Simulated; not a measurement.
AlP (zinc blende): values from a third-order Birch-Murnaghan fit to a volume scan beside measured ones. Computed values: r2SCAN (plane waves to 500 eV, PAW, scalar-relativistic). AlP was relaxed with its symmetry unable to fall. The PAW data are the program's earlier set.

```
quantity                reference                                       kind
----------------------  ---------  -----------------------------------------
Lattice constant a (Å)      5.451  measured, corrected to the static lattice
Bulk modulus B₀ (GPa)        87.4  measured, corrected to the static lattice
```

References as given in: Daniel Mejia-Rodriguez, S. B. Trickey, Physical Review B (2018), arXiv:1807.09216.

**Question.** What does r2SCAN give, and how far is that from the reference?

**Answer.** 
```tsv
quantity	r2SCAN	difference
Lattice constant a (Å)	5.478	+0.5 %
Bulk modulus B₀ (GPa)	90.4	+3.5 %
```

r2SCAN overestimates the lattice constant a by 0.5 %. For the bulk modulus B₀ it lies within 5 % of the reference.

(Under strain, the slope of the energy per volume gives the stress and its curvature an elastic modulus.)
